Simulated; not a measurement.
Lattice thermal conductivity in thin layers

Screening note. A high bulk conductivity rests on phonons with long mean free paths, and thin layers cut exactly those.

The yardstick is GaAs. Boundaries 500 nm apart add a scattering rate |v|/L to each mode. Flux 5 GW/m² across the layer.

Data:

Where the numbers come from: bulk κ: r²SCAN, phonon Boltzmann equation with three-phonon and isotope scattering, 300 K, full solution, mean over directions; bulk κ by relaxation time, film κ, the median mean free path: r²SCAN, phonon Boltzmann equation with three-phonon and isotope scattering, 300 K, relaxation-time approximation.

The figures follow from the printed values by these rules: share kept = film value/bulk value, both by relaxation time; drop = flux × thickness/κ; relative value = κ_film/κ_film,ref.

| crystal | bulk κ (W/(m·K)) | bulk κ, relaxation time (W/(m·K)) | κ at 500 nm (W/(m·K)) | median mean free path (nm) | measured κ near 300 K (W/(m·K)) | share kept (%) | temperature drop (K) | film κ (relative) |
|---|---|---|---|---|---|---|---|---|
| CdSe (zinc blende) | 14 | 13 | 7.5 | 290 | – | 58 | 330 | 0.24 |
| Si (diamond type) | 150 | 150 | 86 | 220 | – | 57 | 29 | 2.8 |
| BAs (zinc blende) | 3100 | 1800 | 420 | 1900 | – | 23 | 6.0 | 13.5 |
| ZnSe (zinc blende) | 22 | 21 | 16 | 110 | 19 | 76 | 160 | 0.52 |
| Ge (diamond type) | 57 | 54 | 35 | 160 | 58 | 65 | 71 | 1.13 |
| GaP (zinc blende) | 130 | 130 | 53 | 1100 | – | 41 | 47 | 1.71 |
| ZnS (zinc blende) | 42 | 41 | 25 | 330 | 27 | 61 | 100 | 0.81 |
| GaAs (zinc blende), reference | 48 | 45 | 31 | 150 | – | 69 | 81 | 1.00 |
| InP (zinc blende) | 98 | 95 | 42 | 660 | – | 44 | 60 | 1.35 |
| GaSb (zinc blende) | 41 | 40 | 23 | 380 | – | 58 | 110 | 0.74 |

Runs started from generated or typed cells of the structure named: CdSe; Si; BAs; ZnSe; Ge; GaP; ZnS; GaAs; InP; GaSb. Of the phases: the Γ and L minima of Ge lie closer than these levels can tell, and the real crystal has its minimum at L. Spin–orbit coupling is left out unless named.

Worked example:

Arithmetic for CdSe:

1. share kept: 100 × 7.5/13 = 58 %
2. temperature drop: 5 GW/m² × 500 nm/7.5 = 330 K
3. relative film κ: 7.5/31 = 0.24

Result:

Ranking by relative film κ, highest first: BAs (13.5 ± 2.4), Si (2.8 ± 0.50), GaP (1.71 ± 0.31) ≈ InP (1.35 ± 0.24) ≈ Ge (1.13 ± 0.20) ≈ GaAs (1.00 ± 0.18) ≈ ZnS (0.81 ± 0.15) ≈ GaSb (0.74 ± 0.13), ZnSe (0.52 ± 0.093), CdSe (0.24 ± 0.044). The ± follows from allowances picked for this note (film κ 15 %, 10 % for the model), carried to first order and added in quadrature, each row's own inputs moving alone; ≈ joins neighbours closer than their two ± added in quadrature. 4 of the 9 others clearly beat the reference on this figure.

The usual expectation is that bulk κ rises with the median mean free path (κ is heat capacity times speed times path, and the path varies most). These rows show that weakly (rank correlation 0.50 over 10 rows).

Bulk κ, computed minus measured: ZnSe +16 %, Ge −2 %, ZnS +56 %.

Caveats:

Four-phonon and defect scattering are left out, as is any interface effect beyond the boundary rate |v|/L. In BAs four-phonon scattering is strong, so its real bulk κ lies far below the value here, and its lead in the film is overstated. Supercells and meshes follow a common rule, not a convergence test for each crystal. Values belong to the structures named, which need not be the stable ones; other polymorphs differ. The rows are a sample and no shortlist: familiar crystals first, some related and some not, whatever their agreement with measurement; tables with many equal figures were not kept. As a rule kept out of such tables: 4f compounds, open-shell compounds run without a Hubbard term, cells found unstable in the tests at hand, cells close to a higher symmetry, and runs set to a pressure or over 12 % in volume from the crystal's fullest run. A dash marks a value that is not given here.

A measured value of the kinds listed is shown where the reference table holds a checked lead value of that kind for the structure, not marked there as doubtful, approximate or recalled, whatever its agreement with ours; values from the Materials Project, the COD, web pages and sources after 2024 are not used, and direct gaps only where our runs find the gap direct. Measured values: ZnSe κ (lattice; room temperature; 300 K), ZnS κ (lattice; room temperature; 300 K), as given in Toher et al. 2017, arXiv:1611.05714. Ge κ (lattice; room temperature; 300 K), as given in arXiv:1611.05481. Differences from them hold thermal and zero-point effects unless the basis says static lattice.
